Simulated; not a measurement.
System: ZnGa₂Te₄ (I-4, No. 82; cell taken from a computed entry). Method: LDA (plane waves, PAW).

Numerical settings: plane-wave cutoff 520 eV, 8×8×8 k mesh, Fermi–Dirac smearing 0.01 eV, scalar-relativistic PAW data made under PBE.

Cell (relaxed with PBEsol):

Ga2ZnTe4 has the tetragonal space group I-4 (No. 82), Pearson symbol tI14. Conventional cell: a = 5.928 Å, b = 5.928 Å, c = 11.784 Å, α = 90.00°, β = 90.00°, γ = 90.00°. Zn on 2a has 4 Te at 2.640 Å (tetrahedral). Ga1 on 2b is surrounded by 4 Te at 2.631 Å (tetrahedral). Ga2 on 2d is coordinated by 4 Te at 2.640 Å (tetrahedral). Te on 8g sees 2 Ga at 2.631–2.640 Å and 1 Zn at 2.640 Å (trigonal pyramidal). (Neighbours: up to the widest gap in distance over summed covalent radii, below 1.35, at either atom; cation-cation and far metal-metal contacts left out.)
(The calculation used a cell of 7 atoms; values per cell refer to that cell.)

Problem. Estimate the band gap and smallest direct gap on the k points sampled that the calculation returns.

Solution. 
- band gap = 0.91 eV
- smallest direct gap on the k points sampled = 1.03 eV

Measured, for comparison: band gap 1.35 eV (temperature not stated, the source names no phase, not corrected to a static lattice; as tabulated in Kim et al. (2020), doi:10.1038/s41597-020-00723-8).

Note: cell and atoms aren't relaxed at this level (largest force component 0.07 eV/Å, pressure -1.5 GPa); this cell isn't known to be the ambient phase, and symmetry holds it in the calculation.

Spin–orbit coupling is not included; with these elements it can move the gap by several tenths of an eV or more.

Computed values are for the static lattice.
